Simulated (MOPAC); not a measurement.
Input file for MOPAC: PM3 on Si2H6 (SMILES [SiH3][SiH3]).

```
PM3 1SCF PRECISE CHARGE=0 THREADS=1
H6Si2

Si     0.67786002 1     0.81698131 1     3.97469904 1
Si    -0.80745948 1    -0.99635866 1     3.91276558 1
H      0.02404890 1     2.04186182 1     3.45465901 1
H      1.87917165 1     0.53419789 1     3.15339811 1
H      1.10721163 1     1.06617713 1     5.37287014 1
H     -1.99224097 1    -0.71175351 1     4.75842128 1
H     -0.14041717 1    -2.21798373 1     4.42517366 1
H     -1.26804614 1    -1.25603419 1     2.52766013 1
```

It printed:

```
*******************************************************************************
 **                                                                           **
 **                              MOPAC v23.2.5                                **
 **                                                                           **
 *******************************************************************************
 ** MOPAC's Digital Object Identifier: https://doi.org/10.5281/zenodo.6511958 **
 **                                                                           **
 ** Please cite the open-source release paper for use of this MOPAC version:  **
 ** J. E. Moussa and J. J. P. Stewart (2026)                                  **
 ** MOPAC: An open-source semiempirical molecular orbital program             **
 ** J. Open Source Softw., 11(119), 8025, https://doi.org/10.21105/joss.08025 **
 *******************************************************************************

                              PM3 CALCULATION RESULTS

 *******************************************************************************
 *  PM3        - The PM3 Hamiltonian to be used
 *
 *
 *
 *                 CHARGE ON SYSTEM = 0
 *
 *
 *
 *  PRECISE    - TIGHTER CRITERIA TO BE USED
 *  1SCF       - DO 1 SCF AND THEN STOP
 *  THREADS=1  - MULTI-THREADING NOT USED
 *  T=         - A TIME OF 172800.0 SECONDS REQUESTED
 *  DUMP=N     - RESTART FILE WRITTEN EVERY 7200.0 SECONDS REQUESTED
 *******************************************************************************
PM3 1SCF PRECISE CHARGE=0 THREADS=1
 H6Si2

   ATOM   CHEMICAL          X               Y               Z
  NUMBER   SYMBOL      (ANGSTROMS)     (ANGSTROMS)     (ANGSTROMS)

     1      Si          0.67786002  *   0.81698131  *   3.97469904  *
     2      Si         -0.80745948  *  -0.99635866  *   3.91276558  *
     3       H          0.02404890  *   2.04186182  *   3.45465901  *
     4       H          1.87917165  *   0.53419789  *   3.15339811  *
     5       H          1.10721163  *   1.06617713  *   5.37287014  *
     6       H         -1.99224097  *  -0.71175351  *   4.75842128  *
     7       H         -0.14041717  *  -2.21798373  *   4.42517366  *
     8       H         -1.26804614  *  -1.25603419  *   2.52766013  *



          CARTESIAN COORDINATES

    NO.       ATOM           X           Y           Z

     1        Si          0.6779      0.8170      3.9747
     2        Si         -0.8075     -0.9964      3.9128
     3         H          0.0240      2.0419      3.4547
     4         H          1.8792      0.5342      3.1534
     5         H          1.1072      1.0662      5.3729
     6         H         -1.9922     -0.7118      4.7584
     7         H         -0.1404     -2.2180      4.4252
     8         H         -1.2680     -1.2560      2.5277

  H: (PM3): J. J. P. STEWART, J. COMP. CHEM. 10, 209 (1989).
 Si: (PM3): J. J. P. STEWART, J. COMP. CHEM. 10, 209 (1989).

           Empirical Formula: H6 Si2  =     8 atoms



      MOLECULAR POINT GROUP   :   D3d


      RHF CALCULATION, NO. OF DOUBLY OCCUPIED LEVELS = 7


 -------------------------------------------------------------------------------
 PM3 1SCF PRECISE CHARGE=0 THREADS=1
 H6Si2



     1SCF WAS SPECIFIED, SO BFGS WAS NOT USED
     SCF FIELD WAS ACHIEVED


                              PM3 CALCULATION
                                                       MOPAC v23.2.5 Linux




          FINAL HEAT OF FORMATION =         18.16631 KCAL/MOL =      76.00783 KJ/MOL


          COSMO AREA              =        117.78 SQUARE ANGSTROMS
          COSMO VOLUME            =        109.35 CUBIC ANGSTROMS

          IONIZATION POTENTIAL    =         10.011295 EV
          HOMO LUMO ENERGIES (EV) =        -10.011 -1.292
          NO. OF FILLED LEVELS    =          7
          MOLECULAR WEIGHT        =         62.2184         POINT GROUP:  D3d

          MOLECULAR DIMENSIONS (Angstroms)

            Atom       Atom       Distance
            H     8    H     5     4.37376
            H     4    H     6     4.01974
            H     3    H     7     3.85744


          SCF CALCULATIONS        =          1





   ATOM   CHEMICAL          X               Y               Z
  NUMBER   SYMBOL      (ANGSTROMS)     (ANGSTROMS)     (ANGSTROMS)

     1      Si          0.67786002  *   0.81698131  *   3.97469904  *
     2      Si         -0.80745948  *  -0.99635866  *   3.91276558  *
     3       H          0.02404890  *   2.04186182  *   3.45465901  *
     4       H          1.87917165  *   0.53419789  *   3.15339811  *
     5       H          1.10721163  *   1.06617713  *   5.37287014  *
     6       H         -1.99224097  *  -0.71175351  *   4.75842128  *
     7       H         -0.14041717  *  -2.21798373  *   4.42517366  *
     8       H         -1.26804614  *  -1.25603419  *   2.52766013  *

                             CARTESIAN COORDINATES

   1   Si        0.677860020     0.816981310     3.974699040
   2   Si       -0.807459480    -0.996358660     3.912765580
   3    H        0.024048900     2.041861820     3.454659010
   4    H        1.879171650     0.534197890     3.153398110
   5    H        1.107211630     1.066177130     5.372870140
   6    H       -1.992240970    -0.711753510     4.758421280
   7    H       -0.140417170    -2.217983730     4.425173660
   8    H       -1.268046140    -1.256034190     2.527660130


           Empirical Formula: H6 Si2  =     8 atoms



      MOLECULAR POINT GROUP   :   D3d


                  EIGENVALUES
 -16.77768 -15.63941 -12.82033 -12.81462 -10.97077 -10.96630 -10.01130  -1.29181
   0.88796   1.52862   1.76983   1.77313   2.40458   2.40729


              NET ATOMIC CHARGES AND DIPOLE CONTRIBUTIONS

  ATOM NO.   TYPE          CHARGE      No. of ELECS.   s-Pop       p-Pop
    1         Si           0.338157        3.6618     0.95906     2.70278
    2         Si           0.337676        3.6623     0.95928     2.70304
    3          H          -0.112603        1.1126     1.11260
    4          H          -0.112601        1.1126     1.11260
    5          H          -0.112557        1.1126     1.11256
    6          H          -0.112694        1.1127     1.11269
    7          H          -0.112699        1.1127     1.11270
    8          H          -0.112678        1.1127     1.11268
 DIPOLE           X         Y         Z       TOTAL
 POINT-CHG.     0.004     0.007    -0.016     0.018
 HYBRID        -0.002    -0.004     0.012     0.012
 SUM            0.002     0.003    -0.004     0.006


          ATOMIC ORBITAL ELECTRON POPULATIONS

     Atom    s        px        py        pz
    1 Si   0.95906   0.90440   0.91456   0.88382
    2 Si   0.95928   0.90444   0.91484   0.88377
    3  H   1.11260
    4  H   1.11260
    5  H   1.11256
    6  H   1.11269
    7  H   1.11270
    8  H   1.11268

 **********************
 *                    *
 * JOB ENDED NORMALLY *
 *                    *
 **********************




 == MOPAC DONE ==
```

The run finished.

Cost: roughly 0.04 core-seconds.
